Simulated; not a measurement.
# C₂H (doublet): one geometry, many settings at distance C1–H3 = 2.353 Å

Aim: run C₂H (doublet) at one geometry under a spread of methods and options, and see what each costs and gives.

Method: the settings change from run to run; program: unnamed code, Gaussian basis.

22 further runs of the same task are left out: 1 for a mislabelled method, 18 that didn't finish, 3 set aside as unsound or not needed.

## (1) What is computed

The geometry derives from a PBE0/def2-TZVP stationary point (not a proven minimum). One bond is set to the value named and the two fragments are kept rigid.

3 atoms, charge 0, spin multiplicity 2.

Atoms are counted from 1 here; the program's logs count them from 0.

Bond lengths: C1–C2 1.200 Å.

Geometry (Å):

```xyz
3

C     0.0000    0.0000   -0.3843
C     0.0000    0.0000   -1.5845
H     0.0000    0.0000    1.9687
```

## (2) MRCISD+Q(relaxed)(5,6)/6-31G

Contents of in.yaml:

```yaml
crystal:
  periodic: [false, false, false]
  atoms:
    - {symbol: C, position_ang: [0.000000, 0.000000, -0.384261]}
    - {symbol: C, position_ang: [0.000000, 0.000000, -1.584477]}
    - {symbol: H, position_ang: [0.000000, 0.000000, 1.968739]}
basis:
  gaussian: {orbitals: 6-31G}
magnetization: {spin_polarized: false, initial_magnetization: 1}
correlation: {method: fic_mrcisd_q_relaxed, electrons: valence, active_space: {window: {electrons: 5, orbitals: 6}, states: [{multiplicity: 2, weights: [1, 1, 1, 1]}]}}
scf: {lower_state_search: off}
```

Run with:

```
$ dft run in.yaml --threads 1 --pin off --events-out ev --progress --plain --max-ram 2393MiB
```

The program printed:

```text
Functional definition: HF
  name "HF"
  cite "Fock, Z. Phys. 61, 126 (1930) doi:10.1007/BF01340294"
  parent pbe
  exchange = exact_x
  correlation = 0
these checks for a lower state are left out or cut short: stability, starts, cluster_reference, orbital_swaps, neighbouring_geometries, increment
450 factors; integrals over basis functions are off by at most 2.9e-8 eV
mean field evaluation 1: about -2060.9121 eV, gradient 1.5e1 eV
mean field evaluation 2: about -2060.9228 eV, gradient 1.5e1 eV
mean field evaluation 4: about -2063.1379 eV, gradient 4.6e0 eV
mean field evaluation 8: about -2063.2204 eV, gradient 7.3e-1 eV
mean field evaluation 16: about -2063.7721 eV, gradient 5.4e-5 eV
mean field -2063.77214893 eV, -75.8422275983 hartree, gradient 1.3e-6 eV, S^2 0.750000; 0 other end points of the search recorded, 0 dependent functions left out
reference -2063.77214893 eV, -75.8422275983 hartree; 7, 6 occupied and 13, 14 virtual orbitals, 450 factors
state -2067.66816676 eV, -75.9854036126 hartree
state -2067.30316358 eV, -75.9719899931 hartree
state -2066.87306412 eV, -75.9561841294 hartree
state -2065.28108971 eV, -75.8976801489 hartree
contracted CI cycle   1: correlation 0.00000000 eV, 0.0000000000 hartree, residual 1.39e1 eV
contracted CI cycle   2: correlation -3.22562721 eV, -0.1185396134 hartree, residual 3.85e0 eV
contracted CI cycle   3: correlation -3.57143317 eV, -0.1312477481 hartree, residual 2.09e0 eV
contracted CI cycle   4: correlation -3.66411751 eV, -0.1346538349 hartree, residual 1.36e0 eV
contracted CI cycle   5: correlation -3.70468461 eV, -0.1361446483 hartree, residual 6.83e-1 eV
contracted CI cycle   6: correlation -3.71636986 eV, -0.1365740733 hartree, residual 3.95e-1 eV
contracted CI cycle   7: correlation -3.72013319 eV, -0.1367123732 hartree, residual 2.41e-1 eV
contracted CI cycle   8: correlation -3.72183127 eV, -0.1367747765 hartree, residual 1.46e-1 eV
contracted CI cycle   9: correlation -3.72242535 eV, -0.1367966085 hartree, residual 1.05e-1 eV
contracted CI cycle  10: correlation -3.72275144 eV, -0.1368085921 hartree, residual 6.33e-2 eV
contracted CI cycle  11: correlation -3.72283589 eV, -0.1368116956 hartree, residual 3.58e-2 eV
contracted CI cycle  12: correlation -3.72286581 eV, -0.1368127950 hartree, residual 1.68e-2 eV
contracted CI cycle  13: correlation -3.72287267 eV, -0.1368130471 hartree, residual 8.55e-3 eV
contracted CI cycle  14: correlation -3.72287440 eV, -0.1368131106 hartree, residual 4.59e-3 eV
contracted CI cycle  15: correlation -3.72287481 eV, -0.1368131258 hartree, residual 2.43e-3 eV
contracted CI cycle  16: correlation -3.72287495 eV, -0.1368131308 hartree, residual 1.25e-3 eV
contracted CI cycle  17: correlation -3.72287499 eV, -0.1368131323 hartree, residual 8.18e-4 eV
contracted CI cycle  18: correlation -3.72287500 eV, -0.1368131329 hartree, residual 5.39e-4 eV
state -2067.66816676 eV, -75.9854036126 hartree; corrected -2071.90777362 eV, -76.1412062911 hartree
contracted CI cycle   1: correlation -0.00000000 eV, -0.0000000000 hartree, residual 1.35e1 eV
contracted CI cycle   2: correlation -2.90872249 eV, -0.1068935799 hartree, residual 3.48e0 eV
contracted CI cycle   3: correlation -3.16750036 eV, -0.1164034913 hartree, residual 1.63e0 eV
contracted CI cycle   4: correlation -3.22461023 eV, -0.1185022404 hartree, residual 8.01e-1 eV
contracted CI cycle   5: correlation -3.23786245 eV, -0.1189892503 hartree, residual 4.40e-1 eV
contracted CI cycle   6: correlation -3.24244757 eV, -0.1191577506 hartree, residual 2.26e-1 eV
contracted CI cycle   7: correlation -3.24355402 eV, -0.1191984116 hartree, residual 1.34e-1 eV
contracted CI cycle   8: correlation -3.24400596 eV, -0.1192150200 hartree, residual 7.29e-2 eV
contracted CI cycle   9: correlation -3.24414234 eV, -0.1192200322 hartree, residual 4.14e-2 eV
contracted CI cycle  10: correlation -3.24419976 eV, -0.1192221422 hartree, residual 2.42e-2 eV
contracted CI cycle  11: correlation -3.24421812 eV, -0.1192228169 hartree, residual 1.45e-2 eV
contracted CI cycle  12: correlation -3.24422390 eV, -0.1192230294 hartree, residual 7.68e-3 eV
contracted CI cycle  13: correlation -3.24422527 eV, -0.1192230797 hartree, residual 3.52e-3 eV
contracted CI cycle  14: correlation -3.24422551 eV, -0.1192230886 hartree, residual 1.90e-3 eV
contracted CI cycle  15: correlation -3.24422559 eV, -0.1192230913 hartree, residual 1.00e-3 eV
state -2067.30316358 eV, -75.9719899931 hartree; corrected -2070.80462667 eV, -76.1006663883 hartree
contracted CI cycle   1: correlation 0.00000000 eV, 0.0000000000 hartree, residual 1.40e1 eV
contracted CI cycle   2: correlation -3.17759855 eV, -0.1167745927 hartree, residual 3.71e0 eV
contracted CI cycle   3: correlation -3.49853459 eV, -0.1285687748 hartree, residual 1.81e0 eV
contracted CI cycle   4: correlation -3.57572355 eV, -0.1314054168 hartree, residual 1.14e0 eV
contracted CI cycle   5: correlation -3.60239173 eV, -0.1323854544 hartree, residual 6.33e-1 eV
contracted CI cycle   6: correlation -3.61249560 eV, -0.1327567647 hartree, residual 3.40e-1 eV
contracted CI cycle   7: correlation -3.61533408 eV, -0.1328610767 hartree, residual 2.28e-1 eV
contracted CI cycle   8: correlation -3.61699359 eV, -0.1329220629 hartree, residual 1.56e-1 eV
contracted CI cycle   9: correlation -3.61786133 eV, -0.1329539516 hartree, residual 1.40e-1 eV
contracted CI cycle  10: correlation -3.61865808 eV, -0.1329832318 hartree, residual 1.21e-1 eV
contracted CI cycle  11: correlation -3.61903874 eV, -0.1329972205 hartree, residual 8.40e-2 eV
contracted CI cycle  12: correlation -3.61924413 eV, -0.1330047687 hartree, residual 4.92e-2 eV
contracted CI cycle  13: correlation -3.61931196 eV, -0.1330072612 hartree, residual 2.99e-2 eV
contracted CI cycle  14: correlation -3.61933863 eV, -0.1330082413 hartree, residual 1.79e-2 eV
contracted CI cycle  15: correlation -3.61934770 eV, -0.1330085749 hartree, residual 1.31e-2 eV
contracted CI cycle  16: correlation -3.61935382 eV, -0.1330087995 hartree, residual 1.04e-2 eV
contracted CI cycle  17: correlation -3.61935756 eV, -0.1330089369 hartree, residual 7.69e-3 eV
contracted CI cycle  18: correlation -3.61935919 eV, -0.1330089971 hartree, residual 5.37e-3 eV
contracted CI cycle  19: correlation -3.61936002 eV, -0.1330090275 hartree, residual 3.89e-3 eV
contracted CI cycle  20: correlation -3.61936050 eV, -0.1330090453 hartree, residual 2.99e-3 eV
contracted CI cycle  21: correlation -3.61936074 eV, -0.1330090540 hartree, residual 2.14e-3 eV
contracted CI cycle  22: correlation -3.61936086 eV, -0.1330090584 hartree, residual 1.38e-3 eV
contracted CI cycle  23: correlation -3.61936091 eV, -0.1330090603 hartree, residual 7.47e-4 eV
state -2066.87306412 eV, -75.9561841294 hartree; corrected -2070.90261200 eV, -76.1042672828 hartree
contracted CI cycle   1: correlation 0.00000000 eV, 0.0000000000 hartree, residual 1.40e1 eV
contracted CI cycle   2: correlation -3.13281463 eV, -0.1151288141 hartree, residual 3.65e0 eV
contracted CI cycle   3: correlation -3.43333297 eV, -0.1261726594 hartree, residual 1.60e0 eV
contracted CI cycle   4: correlation -3.49247805 eV, -0.1283462009 hartree, residual 7.61e-1 eV
contracted CI cycle   5: correlation -3.50506827 eV, -0.1288088832 hartree, residual 4.48e-1 eV
contracted CI cycle   6: correlation -3.51041354 eV, -0.1290053183 hartree, residual 2.49e-1 eV
contracted CI cycle   7: correlation -3.51188410 eV, -0.1290593603 hartree, residual 1.54e-1 eV
contracted CI cycle   8: correlation -3.51250849 eV, -0.1290823061 hartree, residual 9.41e-2 eV
contracted CI cycle   9: correlation -3.51277005 eV, -0.1290919183 hartree, residual 6.22e-2 eV
contracted CI cycle  10: correlation -3.51291319 eV, -0.1290971787 hartree, residual 3.90e-2 eV
contracted CI cycle  11: correlation -3.51297542 eV, -0.1290994654 hartree, residual 3.06e-2 eV
contracted CI cycle  12: correlation -3.51301913 eV, -0.1291010720 hartree, residual 2.97e-2 eV
contracted CI cycle  13: correlation -3.51308437 eV, -0.1291034694 hartree, residual 4.35e-2 eV
contracted CI cycle  14: correlation -3.51321339 eV, -0.1291082108 hartree, residual 7.58e-2 eV
contracted CI cycle  15: correlation -3.51399857 eV, -0.1291370656 hartree, residual 2.30e-1 eV
contracted CI cycle  16: correlation -3.51097791 eV, -0.1290260584 hartree, residual 3.30e-1 eV
contracted CI cycle  17: correlation -3.51222354 eV, -0.1290718343 hartree, residual 8.65e-2 eV
contracted CI cycle  18: correlation -3.51239841 eV, -0.1290782608 hartree, residual 4.35e-2 eV
contracted CI cycle  19: correlation -3.51244330 eV, -0.1290799104 hartree, residual 2.09e-2 eV
contracted CI cycle  20: correlation -3.51245348 eV, -0.1290802845 hartree, residual 1.12e-2 eV
contracted CI cycle  21: correlation -3.51245649 eV, -0.1290803953 hartree, residual 6.38e-3 eV
contracted CI cycle  22: correlation -3.51245781 eV, -0.1290804437 hartree, residual 4.09e-3 eV
contracted CI cycle  23: correlation -3.51245839 eV, -0.1290804648 hartree, residual 3.27e-3 eV
contracted CI cycle  24: correlation -3.51245874 eV, -0.1290804780 hartree, residual 2.33e-3 eV
contracted CI cycle  25: correlation -3.51245897 eV, -0.1290804862 hartree, residual 1.97e-3 eV
contracted CI cycle  26: correlation -3.51245915 eV, -0.1290804928 hartree, residual 2.06e-3 eV
contracted CI cycle  27: correlation -3.51245934 eV, -0.1290805000 hartree, residual 2.40e-3 eV
contracted CI cycle  28: correlation -3.51245995 eV, -0.1290805223 hartree, residual 4.81e-3 eV
contracted CI cycle  29: correlation -3.51246564 eV, -0.1290807316 hartree, residual 2.26e-2 eV
contracted CI cycle  30: correlation -3.51245424 eV, -0.1290803124 hartree, residual 9.47e-3 eV
contracted CI cycle  31: correlation -3.51245572 eV, -0.1290803670 hartree, residual 4.23e-3 eV
contracted CI cycle  32: correlation -3.51245620 eV, -0.1290803846 hartree, residual 2.24e-3 eV
contracted CI cycle  33: correlation -3.51245635 eV, -0.1290803900 hartree, residual 1.21e-3 eV
state -2065.28108971 eV, -75.8976801489 hartree; corrected -2069.09429478 eV, -76.0378128505 hartree
Total energy: -2070.67732677 eV, -76.0959882032 hartree
Checks for a lower state left out: stability, starts, cluster_reference, orbital_swaps, neighbouring_geometries, increment
```

Run time: 2.2 s. Hardware: 1 thread of Arm Neoverse V2, shared host.

From the report: 300 determinants; active occupations (of the averaged states) 1.63, 1.43, 1.16, 0.67, 0.07, 0.03.

## (3) MRCISD+Q(relaxed)(3,6)/6-31G

Contents of in.yaml:

```yaml
crystal:
  periodic: [false, false, false]
  atoms:
    - {symbol: C, position_ang: [0.000000, 0.000000, -0.384261]}
    - {symbol: C, position_ang: [0.000000, 0.000000, -1.584477]}
    - {symbol: H, position_ang: [0.000000, 0.000000, 1.968739]}
basis:
  gaussian: {orbitals: 6-31G}
magnetization: {spin_polarized: false, initial_magnetization: 1}
correlation: {method: fic_mrcisd_q_relaxed, electrons: all, active_space: {window: {electrons: 3, orbitals: 6}}}
```

The command is unchanged.

The program printed (excerpt; [...] marks lines left out):

```text
Functional definition: HF
  name "HF"
  cite "Fock, Z. Phys. 61, 126 (1930) doi:10.1007/BF01340294"
  parent pbe
[...]
286 factors; integrals over basis functions are off by at most 2.1e-4 eV
[...]
mean field -2064.04868926 eV, -75.8523902678 hartree, gradient 2.5e-6 eV, S^2 0.750000; 17 other end points of the search recorded, 0 dependent functions left out
reference -2064.04868926 eV, -75.8523902678 hartree; 7, 6 occupied and 13, 14 virtual orbitals, 286 factors
state -2066.63178919 eV, -75.9473174395 hartree
contracted CI cycle   1: correlation 0.00000000 eV, 0.0000000000 hartree, residual 1.67e1 eV
contracted CI cycle   2: correlation -4.05314321 eV, -0.1489502656 hartree, residual 4.27e0 eV
contracted CI cycle   3: correlation -4.43289272 eV, -0.1629058028 hartree, residual 2.30e0 eV
contracted CI cycle   4: correlation -4.53913367 eV, -0.1668100857 hartree, residual 1.24e0 eV
[...]
contracted CI cycle  10: correlation -3.75829588 eV, -0.1381148260 hartree, residual 2.93e-2 eV
contracted CI cycle  11: correlation -3.75831550 eV, -0.1381155470 hartree, residual 1.22e-2 eV
contracted CI cycle  12: correlation -3.75831866 eV, -0.1381156631 hartree, residual 5.08e-3 eV
contracted CI cycle  13: correlation -3.75831916 eV, -0.1381156816 hartree, residual 2.14e-3 eV
contracted CI cycle  14: correlation -3.75831925 eV, -0.1381156851 hartree, residual 1.17e-3 eV
state -2066.57671144 eV, -75.9452933694 hartree; corrected -2070.88060808 eV, -76.1034586535 hartree
state -2065.13244778 eV, -75.8922176590 hartree; corrected -2072.03499308 eV, -76.1458815201 hartree
the orbitals are reached from a further start. From the first start the search ends at -2066.63176385 eV, -75.9473165081 hartree
WARN: the results are in doubt because another end's mean lies 1.499 eV lower, and its corrected mean 0.224 eV higher
Total energy: -2072.03499308 eV, -76.1458815201 hartree
In doubt: another end's mean lies 1.499 eV lower, and its corrected mean 0.224 eV higher
```

It took 3.9 s on 1 thread of Arm Neoverse V2, shared host.

From the report: 45 determinants; active occupations 1.92, 1.00, 0.08, 0.00, 0.00, 0.00. Mind the lines of doubt at the end of the log.

## (4) CISDT/6-31G

Changes to in.yaml since step 3:

```diff
@@ -9,2 +9,2 @@
 magnetization: {spin_polarized: false, initial_magnetization: 1}
-correlation: {method: fic_mrcisd_q_relaxed, electrons: all, active_space: {window: {electrons: 3, orbitals: 6}}}
+correlation: {active_space: {ras: {orbitals: [4, 1, 13], electrons: 9, max_holes: 3, max_particles: 3}, fixed_orbitals: true}}
```

Launched as before.

The program printed (excerpt; [...] marks lines left out):

```text
Functional definition: HF
  name "HF"
  cite "Fock, Z. Phys. 61, 126 (1930) doi:10.1007/BF01340294"
  parent pbe
[...]
286 factors; integrals over basis functions are off by at most 2.1e-4 eV
[...]
mean field -2064.04868926 eV, -75.8523902678 hartree, gradient 2.5e-6 eV, S^2 0.750000; 17 other end points of the search recorded, 0 dependent functions left out
reference -2064.04868926 eV, -75.8523902678 hartree; 7, 6 occupied and 13, 14 virtual orbitals, 286 factors
state -2070.95861537 eV, -76.1063253687 hartree
Total energy: -2070.95861537 eV, -76.1063253687 hartree
```

It took 1.7 s on 1 thread of Arm Neoverse V2, shared host.

From the report: 31,290 determinants.

## (5) CASSCF(3,3)/6-31G

Changes to in.yaml since step 4:

```diff
@@ -9,2 +9,3 @@
 magnetization: {spin_polarized: false, initial_magnetization: 1}
-correlation: {active_space: {ras: {orbitals: [4, 1, 13], electrons: 9, max_holes: 3, max_particles: 3}, fixed_orbitals: true}}
+correlation: {active_space: {window: {electrons: 3, orbitals: 3}}}
+accuracy: high
```

The command is unchanged.

The program printed (excerpt; [...] marks lines left out):

```text
Functional definition: HF
  name "HF"
  cite "Fock, Z. Phys. 61, 126 (1930) doi:10.1007/BF01340294"
  parent pbe
[...]
456 factors; integrals over basis functions are off by at most 2.8e-9 eV
[...]
mean field -2064.04890561 eV, -75.8523982186 hartree, gradient 1.6e-8 eV, S^2 0.750000; 17 other end points of the search recorded, 0 dependent functions left out
reference -2064.04890561 eV, -75.8523982186 hartree; 7, 6 occupied and 13, 14 virtual orbitals, 456 factors
state -2066.54889192 eV, -75.9442710211 hartree
Total energy: -2066.54889192 eV, -75.9442710211 hartree
```

Run time: 0.6 s. Hardware: 1 thread of Arm Neoverse V2, shared host.

From the report: 9 determinants; active occupations 1.58, 1.00, 0.43.

## (6) CCSD(T) on UHF/6-31G

Changes to in.yaml since step 5:

```diff
@@ -8,4 +8,4 @@
   gaussian: {orbitals: 6-31G}
-magnetization: {spin_polarized: false, initial_magnetization: 1}
-correlation: {active_space: {window: {electrons: 3, orbitals: 3}}}
+magnetization: {spin_polarized: true, initial_magnetization: 1}
+correlation: {method: ccsd_t, electrons: outside_noble_gas}
 accuracy: high
```

The command is unchanged.

The program printed (excerpt; [...] marks lines left out):

```text
Functional definition: HF
  name "HF"
  cite "Fock, Z. Phys. 61, 126 (1930) doi:10.1007/BF01340294"
  parent pbe
[...]
456 factors; integrals over basis functions are off by at most 2.8e-9 eV
[...]
mean field -2067.48978392 eV, -75.9788481641 hartree, gradient 1.4e-8 eV, S^2 2.290522; 24 other end points of the search recorded, 0 dependent functions left out
determinant -2067.48978392 eV, -75.9788481641 hartree, with singles and doubles -2071.25742761 eV, -76.1173065160 hartree
determinant -2067.08354568 eV, -75.9639191842 hartree, with singles and doubles -2070.75268597 eV, -76.0987576029 hartree
determinant -2066.41310051 eV, -75.9392807786 hartree, with singles and doubles -2070.41027226 eV, -76.0861741311 hartree
determinant -2066.38043909 eV, -75.9380804936 hartree, with singles and doubles -2070.37169792 eV, -76.0847565501 hartree
[...]
determinant -2064.47848331 eV, -75.8681849077 hartree, with singles and doubles -2071.25111871 eV, -76.1170746682 hartree
determinant -2064.47848331 eV, -75.8681849077 hartree, with singles and doubles -2071.39228833 eV, -76.1222625559 hartree
determinant -2064.47323901 eV, -75.8679921834 hartree, with singles and doubles -2070.67992225 eV, -76.0960835854 hartree
2 core orbitals not correlated: weight in the atoms' cores, before any rotation towards them, 1.000 or more for the frozen orbitals, at most 0.000 for the correlated occupied ones
reference -2067.48978392 eV, -75.9788481641 hartree; 5, 4 occupied and 13, 14 virtual orbitals, 456 factors
second order -2.61513069 eV of doubles, -0.00000000 eV of singles
cycle   1  -3.90125126 eV  change   -8.3e-7 eV  update   5.4e-6
[...]
cycle  23  -3.90129106 eV  change  -5.8e-10 eV  update  8.6e-10
perturbative correction -0.15337403 eV, -0.0056363915 hartree
WARN: the results are in doubt because among natural orbitals full CI differs from the method by -0.173 eV
Total energy: -2071.54444900 eV, -76.1278543575 hartree
In doubt: among natural orbitals full CI differs from the method by -0.173 eV
```

It took 2.5 s on 1 thread of Arm Neoverse V2, shared host.

From the report: ⟨S²⟩ of the determinant 2.291 (pure doublet: 0.75); correlation -4.0547 eV; T1 0.085; largest double amplitude 0.15. The determinant is far from a pure spin state, so its energy mixes those of several spin states (harmless only where they are near-degenerate, as at dissociation). Mind the lines of doubt at the end of the log.

## (7) The runs in one table

Where basis and cores are those of an earlier FCI/6-31G run (-2071.7757 eV), and the state is the same kind, the miss against it is given. † marks a result that the program doubts.

| level | correlated | functions | energy (eV) | from FCI (meV) | time |
| --- | --- | --- | --- | --- | --- |
| MRCISD+Q(relaxed)(5,6)/6-31G (mean of several states) | valence | 20 | -2070.6773 |  | 2.2 s |
| MRCISD+Q(relaxed)(3,6)/6-31G † | all | 20 | -2072.0350 |  | 3.9 s |
| CISDT/6-31G | outside noble gas | 20 | -2070.9586 | 817.1 | 1.7 s |
| CASSCF(3,3)/6-31G |  | 20 | -2066.5489 | 5226.8 | 0.6 s |
| CCSD(T) on UHF/6-31G † | outside noble gas | 20 | -2071.5444 | 231.3 | 2.5 s |

## (8) Outcome

| quantity | value |
| --- | --- |
| runs | 5 |
| quickest | CASSCF(3,3)/6-31G, 0.6 s |
| slowest | MRCISD+Q(relaxed)(3,6)/6-31G †, 3.9 s |

Total energies in different bases, with other cores or another treatment of relativity can't be set against each other. MRCISD+Q(relaxed)(3,6)/6-31G † took 6 times as long as CASSCF(3,3)/6-31G; the jobs differ in more than the method. Among the correlated runs with a miss given, it spans +231 to +817 meV. Hartree-Fock, CASSCF and CASCI lack dynamic correlation by design.
